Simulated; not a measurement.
In plane-wave PAW PBEsol, Bi in the A7 (α-As type) structure (R-3m) relaxes to a = 4.525 Å, c = 11.649 Å.

Electronic character: no gap, with almost no states at the Fermi level (zero-gap or semimetallic). Gap from PBEsol with spin–orbit coupling: none (metallic).

The bulk modulus is 37.2 GPa. The relaxed-ion elastic constants in GPa are C11 = 70.8, C12 = 32.3, C13 = 27.6, C14 = -5.7, C33 = 41.1, C44 = 10.1. The elastic constants imply a Debye temperature near 115 K. The highest mode at Γ lies at 96 cm⁻¹.

Measured, for comparison: V (Å³/atom) 35.13 [static lattice; 0 K; as given in K. Lejaeghere, V. Van Speybroeck, G. Van Oost et al., Critical reviews in solid state and materials sciences (2013), arXiv:1204.2733] against 34.43; B₀ (GPa) 32.1 [static lattice; 0 K; as given in K. Lejaeghere, V. Van Speybroeck, G. Van Oost et al., Critical reviews in solid state and materials sciences (2013), arXiv:1204.2733] against 37.2; C11 (GPa) 69.3 [0 K or low temperature; 4 K; as given in B. Arnaud, S. Lebègue, G. Raffy, Physical review. B. (2016), arXiv:1602.08959] against 70.8. The calculation is for a static lattice.

The cell was relaxed with PBEsol under the symmetry of its start. As this level gives no gap, shear constants depend on the k-mesh and smearing (Fermi–Dirac, 0.1 eV here). As this level gives no gap, phonon frequencies hold no LO–TO term and depend on the k-mesh and smearing (Fermi–Dirac, 0.1 eV here). Axis ratios of metals converge slowly with the k-mesh, so a and c are less sure than the volume. Scalar-relativistic: spin–orbit coupling is off unless named, which matters more the heavier the elements.

Potentials: the earlier of the program's two PAW sets. The files were generated under PBE; for other functionals the program regenerates the frozen cores, and for LDA and PBEsol the local potential too.
